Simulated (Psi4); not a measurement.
# C2H4O (oxirane), step by step

We compute a structure relaxation (BLYP-D4/def2-SVP), then the harmonic vibrations of C2H4O (oxirane). The job is set up through an ASE script.

The calculation is run with Psi4 1.11.

**The experiment to reproduce.**

NIST CCCBDB quotes, for the gas: dipole moment 1.89 D.

The results are compared with them further down.

## 1. The structure to begin with

The species is C2H4O (7 atoms), meant as a singlet with charge 0. SMILES: `C1CO1`. All atoms were displaced at random from a relaxed shape. The run starts from this shape.

Bond lengths: C1–C2 1.571 Å, C1–O3 1.431 Å, C2–O3 1.445 Å, C1–H4 0.953 Å, C1–H5 1.187 Å, C2–H6 0.997 Å, C2–H7 1.046 Å. Some angles: C1–C2–O3 56.5°, C2–C1–O3 57.3°, C1–O3–C2 66.2°, C1–C2–H6 120.5°, C1–C2–H7 110.1°, O3–C2–H6 115.2°, O3–C2–H7 107.9°, C2–C1–H4 118.1°, C2–C1–H5 114.2°, O3–C1–H4 128.2°.

## 2. A structure relaxation at BLYP-D4/def2-SVP (density fitting) (run 1)

Contents of c2h4o.xyz:

```xyz
7
C2H4O
C     -0.640586    -0.196698    -0.402435
C      0.692507     0.135449     0.359752
O     -0.273002     1.136283    -0.033671
H     -0.576811    -0.610851    -1.258332
H     -1.419677    -0.828058     0.232919
H      0.765393    -0.020317     1.342012
H      1.491180     0.176837    -0.314599
```

Contents of run.py:

```python
import numpy as np
from ase.calculators.psi4 import Psi4
from ase.io import read
from ase.optimize import BFGS

a = read('c2h4o.xyz')
calc = Psi4(atoms=a, method='blyp-d4', basis='def2-SVP', memory='1600MB', num_threads=1, charge=0, multiplicity=1, label='psi4-calc', reference='rks')
a.calc = calc

opt = BFGS(a)
done = opt.run(fmax=0.02, steps=60)
print('converged:', done)
for s, p in zip(a.symbols, a.positions):
    print(f'{s:2s} {p[0]:12.6f} {p[1]:12.6f} {p[2]:12.6f}')
```

Launch:

```sh
$ python run.py
```

psi4-calc.dat:

```text
[...]
  Running in c1 symmetry.
[...]
  Nuclear repulsion =   74.458189035728111
[...]
  Multiplicity = 1
[...]
  Nalpha       = 12
  Nbeta        = 12
[...]
    Number of basis functions: 62
[...]
   @DF-RKS iter   1:  -153.38480653462076   -9.71675e-02   1.04659e-02 ADIIS/DIIS
[...]
   @DF-RKS iter  11:  -153.62002405961599   -3.41061e-13   2.49893e-09 DIIS
[...]
    Orbital Energies [Eh]
    ---------------------
    Doubly Occupied:
       1A    -18.788786     2A     -9.978057     3A     -9.978004
       4A     -0.960083     5A     -0.587010     6A     -0.554071
       7A     -0.445013     8A     -0.420271     9A     -0.345945
      10A     -0.332459    11A     -0.267076    12A     -0.213165
[...]
  @DF-RKS Final Energy:  -153.62002405961599
   => Energetics <=
    Nuclear Repulsion Energy =             74.4581890357281111
    One-Electron Energy =                -355.4460619785143081
    Two-Electron Energy =                 148.1819358216473006
    DFT Exchange-Correlation Energy =     -20.8077383173149535
    Empirical Dispersion Energy =          -0.0063486211621250
    VV10 Nonlocal Energy =                  0.0000000000000000
    Total Energy =                       -153.6200240596159858
[...]
 Multipole Moments:
 ------------------------------------------------------------------------------------
     Multipole            Electronic (a.u.)      Nuclear  (a.u.)        Total (a.u.)
 ------------------------------------------------------------------------------------
 L = 1.  Multiply by 2.5417464519 to convert [e a0] to [Debye]
 Dipole X            :         -0.5318869            0.7400652            0.2081782
 Dipole Y            :          1.6937634           -2.3568926           -0.6631292
 Dipole Z            :         -0.0703262            0.0979242            0.0275981
 Magnitude           :                                                    0.6955862
[...]
  -Total Gradient:
     Atom            X                  Y                   Z
    ------   -----------------  -----------------  -----------------
       1        0.000032053396     0.000096176350    -0.000133296851
       2       -0.000005635990     0.000198591989    -0.000009853120
       3        0.000070925619    -0.000188620314     0.000188672902
       4        0.000007883418    -0.000036597151    -0.000037400115
       5       -0.000073615650    -0.000031908692     0.000053642125
       6       -0.000006760009     0.000088957933    -0.000119060712
       7       -0.000033102819    -0.000100938691     0.000056248576
[...]
```

Standard output:

```text
Step     Time          Energy          fmax
BFGS:    0 hh:mm:ss    -4178.953537        9.956922
BFGS:    1 hh:mm:ss    -4179.724863        5.402313
BFGS:    2 hh:mm:ss    -4180.040575        2.277911
BFGS:    3 hh:mm:ss    -4180.127432        0.930517
BFGS:    4 hh:mm:ss    -4180.162023        0.712439
BFGS:    5 hh:mm:ss    -4180.204095        0.234411
BFGS:    6 hh:mm:ss    -4180.206558        0.151204
BFGS:    7 hh:mm:ss    -4180.209297        0.125566
BFGS:    8 hh:mm:ss    -4180.210834        0.137000
BFGS:    9 hh:mm:ss    -4180.212000        0.091034
BFGS:   10 hh:mm:ss    -4180.212476        0.080402
BFGS:   11 hh:mm:ss    -4180.212966        0.073749
BFGS:   12 hh:mm:ss    -4180.213360        0.064802
BFGS:   13 hh:mm:ss    -4180.213562        0.032467
BFGS:   14 hh:mm:ss    -4180.213620        0.028231
BFGS:   15 hh:mm:ss    -4180.213653        0.025079
BFGS:   16 hh:mm:ss    -4180.213701        0.032031
BFGS:   17 hh:mm:ss    -4180.213749        0.029505
BFGS:   18 hh:mm:ss    -4180.213776        0.014195
converged: True
C     -0.614377    -0.282265    -0.330722
C      0.650819     0.142188     0.312785
O     -0.350586     1.104630    -0.057762
H     -0.615066    -0.572790    -1.398971
H     -1.409579    -0.751688     0.280024
H      0.792125    -0.012548     1.399542
H      1.585786     0.164137    -0.279359
```

Run time: 2.5 min. Hardware: 1 thread of AMD EPYC, shared host; peak memory 0.84 GiB.

Step by step:

```csv
step,energy from the first frame kept (eV),largest force (eV/Å)
0,0.0000,9.9569
1,-0.7713,5.4023
2,-1.0870,2.2779
3,-1.1739,0.9305
4,-1.2085,0.7124
5,-1.2506,0.2344
6,-1.2530,0.1512
7,-1.2558,0.1256
8,-1.2573,0.1370
9,-1.2585,0.0910
10,-1.2589,0.0804
11,-1.2594,0.0738
12,-1.2598,0.0648
13,-1.2600,0.0325
14,-1.2601,0.0282
15,-1.2601,0.0251
16,-1.2602,0.0320
17,-1.2602,0.0295
18,-1.2602,0.0142
```

After the run. Bond lengths: C1–C2 1.482 Å, C1–O3 1.438 Å, C2–O3 1.438 Å, C1–H4 1.107 Å, C1–H5 1.107 Å, C2–H6 1.107 Å, C2–H7 1.107 Å. Some angles: C1–C2–O3 59.0°, C2–C1–O3 59.0°, C1–O3–C2 62.0°, C1–C2–H6 119.7°, C1–C2–H7 119.6°, O3–C2–H6 115.8°, O3–C2–H7 115.9°, C2–C1–H4 119.7°, C2–C1–H5 119.7°, O3–C1–H4 115.9°.

## 3. Vibrational wavenumbers at BLYP-D4/def2-SVP (density fitting) (run 2)

Contents of c2h4o.sdf:

```

     RDKit          3D

  7  7  0  0  0  0  0  0  0  0999 V2000
   -0.5841   -0.2518   -0.3287 C   0  0  0  0  0  0  0  0  0  0  0  0
    0.6811    0.1727    0.3148 C   0  0  0  0  0  0  0  0  0  0  0  0
   -0.3203    1.1351   -0.0557 O   0  0  0  0  0  0  0  0  0  0  0  0
   -0.5848   -0.5423   -1.3969 H   0  0  0  0  0  0  0  0  0  0  0  0
   -1.3793   -0.7212    0.2820 H   0  0  0  0  0  0  0  0  0  0  0  0
    0.8224    0.0179    1.4016 H   0  0  0  0  0  0  0  0  0  0  0  0
    1.6161    0.1946   -0.2773 H   0  0  0  0  0  0  0  0  0  0  0  0
  2  1  1  0
  3  2  1  0
  3  1  1  0
  4  1  1  0
  5  1  1  0
  6  2  1  0
  7  2  1  0
M  END
$$$$
```

Contents of c2h4o_ase.py:

```python
import numpy as np
from ase.calculators.psi4 import Psi4
from ase.io import read
from ase.vibrations import Vibrations

atoms = read('c2h4o.sdf')
calc = Psi4(atoms=atoms, method='blyp-d4', basis='def2-SVP', memory='1600MB', num_threads=1, charge=0, multiplicity=1, label='psi4-calc')
atoms.calc = calc

vib = Vibrations(atoms, delta=0.02)
vib.run()
vib.summary()
```

Launch:

```sh
$ python c2h4o_ase.py
```

psi4-calc.dat:

```text
[...]
  Running in c1 symmetry.
[...]
  Nuclear repulsion =   74.489820043101219
[...]
  Multiplicity = 1
[...]
  Nalpha       = 12
  Nbeta        = 12
[...]
    Number of basis functions: 62
[...]
   @DF-RKS iter   1:  -153.38474905933762   -9.54296e-02   1.04647e-02 DIIS/ADIIS
[...]
   @DF-RKS iter  11:  -153.61992719966847   -4.54747e-13   2.59386e-09 DIIS
[...]
    Orbital Energies [Eh]
    ---------------------
    Doubly Occupied:
       1A    -18.788795     2A     -9.978171     3A     -9.977139
       4A     -0.960033     5A     -0.587361     6A     -0.554946
       7A     -0.444830     8A     -0.420951     9A     -0.346301
      10A     -0.332422    11A     -0.267208    12A     -0.213116
[...]
  @DF-RKS Final Energy:  -153.61992719966847
   => Energetics <=
    Nuclear Repulsion Energy =             74.4898200431012185
    One-Electron Energy =                -355.5040649567987430
    Two-Electron Energy =                 148.2118504669769550
    DFT Exchange-Correlation Energy =     -20.8111846262172655
    Empirical Dispersion Energy =          -0.0063481267306246
    VV10 Nonlocal Energy =                  0.0000000000000000
    Total Energy =                       -153.6199271996684672
[...]
 Multipole Moments:
 ------------------------------------------------------------------------------------
     Multipole            Electronic (a.u.)      Nuclear  (a.u.)        Total (a.u.)
 ------------------------------------------------------------------------------------
 L = 1.  Multiply by 2.5417464519 to convert [e a0] to [Debye]
 Dipole X            :         -0.5290515            0.7400713            0.2110197
 Dipole Y            :          1.6942562           -2.3569235           -0.6626673
 Dipole Z            :         -0.0888267            0.1149722            0.0261455
 Magnitude           :                                                    0.6959460
[...]
  -Total Gradient:
     Atom            X                  Y                   Z
    ------   -----------------  -----------------  -----------------
       1       -0.000451602569     0.000089480870     0.000102260861
       2        0.004781426717     0.000630550274    -0.005185219964
       3       -0.000201511662    -0.000303013850     0.000496643329
       4        0.000028345385    -0.000065805813     0.000013299562
       5       -0.000111028513     0.000010386557     0.000009840009
       6        0.000825412311     0.000143796865    -0.000510668158
       7       -0.004879245043    -0.000479716606     0.005072508977
[...]
```

On the terminal:

```text
---------------------
  #    meV     cm^-1
---------------------
  0    3.2i     25.9i
  1    2.0i     15.8i
  2    1.6i     13.2i
  3    0.4i      3.5i
  4    0.3i      2.2i
  5    1.2       9.3
  6   97.1     783.3
  7  101.0     814.5
  8  106.4     858.5
  9  123.7     997.4
 10  135.3    1091.4
 11  136.4    1100.0
 12  138.8    1119.7
 13  139.3    1123.5
 14  156.2    1260.1
 15  178.7    1441.6
 16  183.9    1483.1
 17  368.8    2974.5
 18  369.8    2982.8
 19  379.2    3058.1
 20  380.7    3070.4
---------------------
Zero-point energy: 1.498 eV
```

Run time: 5.8 min. Hardware: 1 thread of AMD EPYC, shared host; peak memory 1.3 GiB.

## 4. Outcome

```
                                        quantity          value
run 1, BLYP-D4/def2-SVP: total energy at the end  -153.62002 Eh
          run 1, BLYP-D4/def2-SVP: dipole moment         1.77 D
            run 1, BLYP-D4/def2-SVP: HOMO energy       -5.80 eV
            run 1, BLYP-D4/def2-SVP: LUMO energy        1.26 eV
          run 1, BLYP-D4/def2-SVP: HOMO–LUMO gap        7.06 eV
      run 1, BLYP-D4/def2-SVP: dispersion energy  -16.67 kJ/mol
```

In words: The optimisation (run 1, BLYP-D4/def2-SVP) took 18 steps and changed the energy by -1.260 eV. The measured dipole moment is 1.89 D (NIST CCCBDB); the computed value is 0.12 D (6 %) too low.
